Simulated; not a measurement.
We consider rock-salt BaO, described by r²SCANh (plane waves, PAW).

Settings: plane-wave cutoff 600 eV, 8×8×8 k mesh, scalar-relativistic PAW data made under PBE.

Computed at the level's own relaxed cell.

Elastic tensor (GPa, Voigt notation, ions relaxed):

```
  133.4    49.2    49.2     0.0     0.0     0.0
   49.2   133.4    49.2     0.0     0.0     0.0
   49.2    49.2   133.4     0.0     0.0     0.0
    0.0     0.0     0.0    35.2     0.0     0.0
    0.0     0.0     0.0     0.0    35.2     0.0
    0.0     0.0     0.0     0.0     0.0    35.2
```

Worked from these constants: the tetragonal shear constant is C′ = (C11 − C12)/2 = 42.1 GPa against C44 = 35.2 GPa, so the C44 shear is the softer. The Zener ratio C44/C′ is 0.84 (1 for an isotropic solid), and the Cauchy pressure C12 − C44 is 14.0 GPa. With C11 + 2C12 = 231.8 GPa all three Born conditions hold; they don't test modes at the zone boundary.

Measured, for comparison: elastic constant C11 126 GPa, elastic constant C12 50.0 GPa, elastic constant C44 33.7 GPa (temperature not stated, not corrected to a static lattice; as tabulated in Oses et al. (2018), arXiv:1811.08464). Computed (rounded) less measured: elastic constant C11 +6 %, elastic constant C12 -2 %, elastic constant C44 +4 %. A static lattice is as a rule a little smaller and stiffer than an uncorrected measurement, which narrows the difference in the elastic constant C11, elastic constant C44 and would widen misses of the other sign.

The computed numbers hold no vibrational or temperature effects.
